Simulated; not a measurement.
**NH3O (triplet): one geometry, many settings at distance O1–H3 along a hydrogen transfer = 0.960 Å**

Aim: run NH3O (triplet) at one geometry under a spread of methods and options, and see what each costs and gives.

Computed with an electronic-structure code, Gaussian basis. Level: the settings change from run to run.

5 further runs of the same task are left out: 5 that didn't finish.

### 1 What is computed

The geometry derives from fragments relaxed apart (PBE0/def2-TZVP) and kept rigid, so it is no stationary point. A hydrogen atom is moved between rigid fragments.

5 atoms, charge 0, spin multiplicity 3.

Atoms are counted from 1 here; the program's logs count them from 0.

Bond lengths: O1–H2 0.960 Å, O1–H3 0.960 Å, H3–N4 1.304 Å, N4–H5 1.040 Å. Angles: H2–O1–H3 105.1°, O1–H3–N4 180.0°, H3–N4–H5 105.0°.

### 2 CCSD on ROHF/def2-mTZVP

File in.yaml:

```yaml
crystal:
  periodic: [false, false, false]
  atoms:
    - {symbol: O, position_ang: [-1.059047, 0.002370, 0.000000]}
    - {symbol: H, position_ang: [-1.308356, 0.928945, 0.000000]}
    - {symbol: H, position_ang: [-0.099518, 0.002370, 0.000000]}
    - {symbol: N, position_ang: [1.204953, 0.002370, 0.000000]}
    - {symbol: H, position_ang: [1.474035, -1.001857, 0.000000]}
basis:
  gaussian: {orbitals: def2-mTZVP}
magnetization: {spin_polarized: false, initial_magnetization: 2}
correlation: {method: ccsd, electrons: outside_noble_gas, diis_vectors: 4}
```

Launch:

```console
dft run in.yaml --threads 1 --pin off --events-out ev --progress --plain --max-ram 2393MiB
```

What it wrote (excerpt; [...] marks lines left out):

```text
Functional definition: HF
  name "HF"
  cite "Fock, Z. Phys. 61, 126 (1930) doi:10.1007/BF01340294"
  parent pbe
[...]
474 factors; integrals over basis functions are off by at most 1.2e-3 eV
[...]
mean field -3564.05128322 eV, -130.9764688578 hartree, gradient 6.0e-6 eV, S^2 2.000000; 0 other end points of the search recorded, 0 dependent functions left out
[...]
2 core orbitals not correlated: weight in the atoms' cores, before any rotation towards them, 1.000 or more for the frozen orbitals, at most 0.000 for the correlated occupied ones
reference -3564.05128322 eV, -130.9764688578 hartree; 8, 6 occupied and 42, 44 virtual orbitals, 474 factors
second order -9.01850691 eV of doubles, -0.14111920 eV of singles
cycle   1  -9.49485451 eV  change   -3.3e-1 eV  update   7.1e-2
[...]
cycle  15  -9.82607085 eV  change    9.8e-6 eV  update   8.4e-6
Total energy: -3573.87735408 eV, -131.3375703013 hartree
```

Wall time 1.4 s (1 thread of Arm Neoverse V1, shared host).

From the report: correlation -9.8261 eV; T1 0.024; largest double amplitude 0.04.

### 3 CASSCF(2,6)/6-31G*

Edit in.yaml of step 2 so:

```diff
@@ -9,4 +9,4 @@
 basis:
-  gaussian: {orbitals: def2-mTZVP}
+  gaussian: {orbitals: "6-31G*"}
 magnetization: {spin_polarized: false, initial_magnetization: 2}
-correlation: {method: ccsd, electrons: outside_noble_gas, diis_vectors: 4}
+correlation: {active_space: {window: {electrons: 2, orbitals: 6}}}
```

Same command.

What it wrote:

```text
Functional definition: HF
  name "HF"
  cite "Fock, Z. Phys. 61, 126 (1930) doi:10.1007/BF01340294"
  parent pbe
  exchange = exact_x
  correlation = 0
357 factors; integrals over basis functions are off by at most 8.3e-4 eV
mean field evaluation 1: about -3560.3179 eV, gradient 3.0e1 eV
mean field evaluation 2: about -3560.3204 eV, gradient 3.1e1 eV
mean field evaluation 4: about -3562.4008 eV, gradient 3.8e0 eV
mean field evaluation 8: about -3562.4544 eV, gradient 1.1e-3 eV
mean field -3562.45437228 eV, -130.9177834629 hartree, gradient 1.2e-6 eV, S^2 2.000000; 0 other end points of the search recorded, 0 dependent functions left out
reference -3562.45437228 eV, -130.9177834629 hartree; 10, 8 occupied and 26, 28 virtual orbitals, 357 factors
state -3562.64428010 eV, -130.9247624467 hartree
Total energy: -3562.64428010 eV, -130.9247624467 hartree
```

It took 0.57 s on 1 thread of Arm Neoverse V1, shared host.

From the report: 36 determinants; active occupations 1.00, 1.00, 0.00, 0.00, 0.00, 0.00.

### 4 HF/6-31G

Edit in.yaml of step 3 so:

```diff
@@ -9,4 +9,6 @@
 basis:
-  gaussian: {orbitals: "6-31G*"}
+  gaussian: {orbitals: 6-31G}
 magnetization: {spin_polarized: false, initial_magnetization: 2}
-correlation: {active_space: {window: {electrons: 2, orbitals: 6}}}
+hamiltonian: {xc: hf}
+accuracy: high
+output: {forces: true, orbitals: {seedname: orbitals}}
```

Same command.

What it wrote (excerpt; [...] marks lines left out):

```text
Functional definition: HF
  name "HF"
  cite "Fock, Z. Phys. 61, 126 (1930) doi:10.1007/BF01340294"
  parent pbe
[...]
521 factors; integrals over basis functions are off by at most 3.3e-9 eV
[...]
mean field -3561.43152093 eV, -130.8801943692 hartree, gradient 1.4e-8 eV, S^2 2.000000; 0 other end points of the search recorded, 0 dependent functions left out
[...]
reference -3561.43152093 eV, -130.8801943692 hartree; 10, 8 occupied and 14, 16 virtual orbitals, 521 factors
Total energy: -3561.43152093 eV, -130.8801943692 hartree
Atom 0 at    -1.059047     0.002370     0.000000 Å, force    -1.825185     0.621554    -0.000000 eV/Å
Atom 1 at    -1.308356     0.928945     0.000000 Å, force    -0.413629    -0.455282    -0.000000 eV/Å
Atom 2 at    -0.099518     0.002370     0.000000 Å, force    -2.420143     0.275353     0.000000 eV/Å
Atom 3 at     1.204953     0.002370     0.000000 Å, force     4.574648    -1.014688    -0.000000 eV/Å
Atom 4 at     1.474035    -1.001857     0.000000 Å, force     0.084309     0.573063    -0.000000 eV/Å
Dipole moment:     0.558695     0.025283     0.000000 e Å
```

It took 0.3 s on 1 thread of Arm Neoverse V1, shared host.

### 5 CASSCF(2,7)/cc-pVDZ

Edit in.yaml of step 4 so:

```diff
@@ -9,6 +9,5 @@
 basis:
-  gaussian: {orbitals: 6-31G}
+  gaussian: {orbitals: cc-pVDZ}
 magnetization: {spin_polarized: false, initial_magnetization: 2}
-hamiltonian: {xc: hf}
-accuracy: high
-output: {forces: true, orbitals: {seedname: orbitals}}
+correlation: {active_space: {window: {electrons: 2, orbitals: 7}}}
+scf: {lower_state_search: full}
```

The command is unchanged.

What it wrote:

```text
Functional definition: HF
  name "HF"
  cite "Fock, Z. Phys. 61, 126 (1930) doi:10.1007/BF01340294"
  parent pbe
  exchange = exact_x
  correlation = 0
397 factors; integrals over basis functions are off by at most 1.4e-3 eV
mean field evaluation 1: about -3560.9144 eV, gradient 3.1e1 eV
mean field evaluation 2: about -3560.9431 eV, gradient 3.1e1 eV
mean field evaluation 4: about -3563.0863 eV, gradient 3.8e0 eV
mean field evaluation 8: about -3563.1483 eV, gradient 2.6e-1 eV
mean field evaluation 16: about -3518.0125 eV, gradient 5.9e1 eV
mean field evaluation 32: about -3558.6951 eV, gradient 4.3e1 eV
mean field evaluation 64: about -3559.9133 eV, gradient 3.5e1 eV
mean field evaluation 96: about -3527.9239 eV, gradient 6.0e1 eV
mean field -3563.14874831 eV, -130.9433013114 hartree, gradient 1.2e-6 eV, S^2 2.000000; 5 other end points of the search recorded, 0 dependent functions left out
reference -3563.14874831 eV, -130.9433013114 hartree; 10, 8 occupied and 33, 35 virtual orbitals, 397 factors
state -3563.33891212 eV, -130.9502897024 hartree
Total energy: -3563.33891212 eV, -130.9502897024 hartree
```

It took 1.3 s on 1 thread of Arm Neoverse V1, shared host.

From the report: 49 determinants; active occupations 1.00, 1.00, 0.00, 0.00, 0.00, 0.00, 0.00.

### 6 BCCD(T) on ROHF/cc-pVDZ

Edit in.yaml of step 5 so:

```diff
@@ -11,3 +11,4 @@
 magnetization: {spin_polarized: false, initial_magnetization: 2}
-correlation: {active_space: {window: {electrons: 2, orbitals: 7}}}
-scf: {lower_state_search: full}
+correlation: {method: bccd_t, electrons: outside_noble_gas}
+accuracy: high
+scf: {omitted_lower_state_checks: [cluster_reference]}
```

The command is unchanged.

What it wrote (excerpt; [...] marks lines left out):

```text
Functional definition: HF
  name "HF"
  cite "Fock, Z. Phys. 61, 126 (1930) doi:10.1007/BF01340294"
  parent pbe
[...]
879 factors; integrals over basis functions are off by at most 3.5e-9 eV
[...]
mean field -3563.14879109 eV, -130.9433028835 hartree, gradient 1.9e-8 eV, S^2 2.000000; 0 other end points of the search recorded, 0 dependent functions left out
2 core orbitals not correlated: weight in the atoms' cores, before any rotation towards them, 1.000 or more for the frozen orbitals, at most 0.000 for the correlated occupied ones
reference -3563.14879109 eV, -130.9433028835 hartree; 8, 6 occupied and 33, 35 virtual orbitals, 879 factors
second order -8.72506237 eV of doubles, -0.13693203 eV of singles
cycle   1  -9.36517524 eV  change   -5.0e-1 eV  update   6.2e-2
[...]
cycle  26  -9.61475286 eV  change   5.3e-10 eV  update   1.1e-9
perturbative correction -0.18090093 eV, -0.0066479867 hartree
Total energy: -3572.94444488 eV, -131.3032865207 hartree
Checks for a lower state left out: cluster_reference
```

Run time: 3.4 s. Hardware: 1 thread of Arm Neoverse V1, shared host.

From the report: correlation -9.7957 eV; largest double amplitude 0.04.

### 7 CCSD on ROHF/def2-mTZVP

Edit in.yaml of step 6 so:

```diff
@@ -9,6 +9,4 @@
 basis:
-  gaussian: {orbitals: cc-pVDZ}
+  gaussian: {orbitals: def2-mTZVP}
 magnetization: {spin_polarized: false, initial_magnetization: 2}
-correlation: {method: bccd_t, electrons: outside_noble_gas}
-accuracy: high
-scf: {omitted_lower_state_checks: [cluster_reference]}
+correlation: {method: ccsd, electrons: outside_noble_gas}
```

Same command.

What it wrote (excerpt; [...] marks lines left out):

```text
Functional definition: HF
  name "HF"
  cite "Fock, Z. Phys. 61, 126 (1930) doi:10.1007/BF01340294"
  parent pbe
[...]
474 factors; integrals over basis functions are off by at most 1.2e-3 eV
[...]
mean field -3564.05128322 eV, -130.9764688578 hartree, gradient 6.0e-6 eV, S^2 2.000000; 0 other end points of the search recorded, 0 dependent functions left out
[...]
2 core orbitals not correlated: weight in the atoms' cores, before any rotation towards them, 1.000 or more for the frozen orbitals, at most 0.000 for the correlated occupied ones
reference -3564.05128322 eV, -130.9764688578 hartree; 8, 6 occupied and 42, 44 virtual orbitals, 474 factors
second order -9.01850691 eV of doubles, -0.14111920 eV of singles
cycle   1  -9.49485451 eV  change   -3.3e-1 eV  update   7.1e-2
[...]
cycle  14  -9.82607812 eV  change    1.7e-7 eV  update   8.8e-6
Total energy: -3573.87736134 eV, -131.3375705682 hartree
```

Run time: 1.4 s. Hardware: 1 thread of Arm Neoverse V1, shared host.

From the report: correlation -9.8261 eV; T1 0.024; largest double amplitude 0.04.

### 8 CCSD(T) on ROHF/6-31++G**

Edit in.yaml of step 7 so:

```diff
@@ -9,4 +9,4 @@
 basis:
-  gaussian: {orbitals: def2-mTZVP}
+  gaussian: {orbitals: "6-31++G**", point_charges: [{charge: 0.50, position_ang: [4.999, -0.436, -0.170]}]}
 magnetization: {spin_polarized: false, initial_magnetization: 2}
-correlation: {method: ccsd, electrons: outside_noble_gas}
+correlation: {method: ccsd_t, electrons: outside_noble_gas}
```

The command is unchanged.

What it wrote (excerpt; [...] marks lines left out):

```text
Functional definition: HF
  name "HF"
  cite "Fock, Z. Phys. 61, 126 (1930) doi:10.1007/BF01340294"
  parent pbe
[...]
515 factors; integrals over basis functions are off by at most 1.3e-3 eV
[...]
mean field -3563.03889861 eV, -130.9392644094 hartree, gradient 3.3e-6 eV, S^2 2.000000; 1 other end points of the search recorded, 0 dependent functions left out
determinant -3563.03889861 eV, -130.9392644094 hartree, with singles and doubles -3572.71589497 eV, -131.2948874663 hartree
determinant -3560.01066513 eV, -130.8279788818 hartree, with singles and doubles -3569.30242142 eV, -131.1694446272 hartree
2 core orbitals not correlated: weight in the atoms' cores, before any rotation towards them, 1.000 or more for the frozen orbitals, at most 0.000 for the correlated occupied ones
reference -3563.03889861 eV, -130.9392644094 hartree; 8, 6 occupied and 46, 48 virtual orbitals, 515 factors
second order -8.85128451 eV of doubles, -0.14027020 eV of singles
cycle   1  -9.67580082 eV  change   -3.5e-1 eV  update   2.5e-2
[...]
cycle  12  -9.71252991 eV  change    1.3e-6 eV  update   1.1e-5
perturbative correction -0.19457047 eV, -0.0071503328 hartree
Total energy: -3572.94599898 eV, -131.3033436328 hartree
```

Run time: 3.7 s. Hardware: 1 thread of Arm Neoverse V1, shared host.

From the report: correlation -9.9071 eV; T1 0.027; largest double amplitude 0.04.

### 9 CISD/cc-pVDZ

Edit in.yaml of step 8 so:

```diff
@@ -9,4 +9,6 @@
 basis:
-  gaussian: {orbitals: "6-31++G**", point_charges: [{charge: 0.50, position_ang: [4.999, -0.436, -0.170]}]}
+  gaussian: {orbitals: cc-pVDZ}
 magnetization: {spin_polarized: false, initial_magnetization: 2}
-correlation: {method: ccsd_t, electrons: outside_noble_gas}
+correlation: {active_space: {ras: {orbitals: [6, 2, 33], electrons: 14, max_holes: 2, max_particles: 2}, fixed_orbitals: true}}
+accuracy: high
+output: {forces: true}
```

The command is unchanged.

What it wrote (excerpt; [...] marks lines left out):

```text
Functional definition: HF
  name "HF"
  cite "Fock, Z. Phys. 61, 126 (1930) doi:10.1007/BF01340294"
  parent pbe
[...]
879 factors; integrals over basis functions are off by at most 3.5e-9 eV
[...]
mean field -3563.14879109 eV, -130.9433028835 hartree, gradient 1.9e-8 eV, S^2 2.000000; 0 other end points of the search recorded, 0 dependent functions left out
reference -3563.14879109 eV, -130.9433028835 hartree; 10, 8 occupied and 33, 35 virtual orbitals, 879 factors
state -3572.06331451 eV, -131.2709055769 hartree
[...]
Total energy: -3572.06331451 eV, -131.2709055769 hartree
Atom 0 at    -1.059047     0.002370     0.000000 Å, force    -2.830267    -0.542075     0.000000 eV/Å
Atom 1 at    -1.308356     0.928945     0.000000 Å, force     0.267215     0.036197    -0.000000 eV/Å
Atom 2 at    -0.099518     0.002370     0.000000 Å, force    -1.146932     0.644001    -0.000000 eV/Å
Atom 3 at     1.204953     0.002370     0.000000 Å, force     3.722295    -0.003427    -0.000000 eV/Å
Atom 4 at     1.474035    -1.001857     0.000000 Å, force    -0.012311    -0.134697     0.000000 eV/Å
Dipole moment:     0.402594     0.004641     0.000000 e Å
```

Run time: 13 s. Hardware: 1 thread of Arm Neoverse V1, shared host.

From the report: 172,434 determinants.

### 10 The runs in one table

Where basis and cores are those of an earlier UCCSDT(Q)/cc-pVDZ run (-3572.9801 eV), and the state is the same kind, the miss against it is given.

| level | correlated | functions | energy (eV) | from UCCSDT(Q) (meV) | time |
| --- | --- | --- | --- | --- | --- |
| CCSD on ROHF/def2-mTZVP | outside noble gas | 52 | -3573.8774 |  | 1.4 s |
| CASSCF(2,6)/6-31G* |  | 36 | -3562.6443 |  | 0.57 s |
| HF/6-31G |  | 24 | -3561.4315 |  | 0.3 s |
| CASSCF(2,7)/cc-pVDZ |  | 43 | -3563.3389 | 9641.2 | 1.3 s |
| BCCD(T) on ROHF/cc-pVDZ | outside noble gas | 43 | -3572.9444 | 35.7 | 3.4 s |
| CCSD on ROHF/def2-mTZVP | outside noble gas | 52 | -3573.8774 |  | 1.4 s |
| CCSD(T) on ROHF/6-31++G** (beside a point charge) | outside noble gas | 56 | -3572.9460 |  | 3.7 s |
| CISD/cc-pVDZ | outside noble gas | 43 | -3572.0633 | 916.8 | 13 s |

### 11 Summary of results

| quantity | value |
| --- | --- |
| runs | 8 |
| quickest | HF/6-31G, 0.3 s |
| slowest | CISD/cc-pVDZ, 13 s |

Total energies in different bases, with other cores or another treatment of relativity can't be set against each other. CISD/cc-pVDZ took 42 times as long as HF/6-31G; the jobs differ in more than the method. Among the correlated runs with a miss given, it spans +36 to +917 meV. Hartree-Fock, CASSCF and CASCI lack dynamic correlation by design.
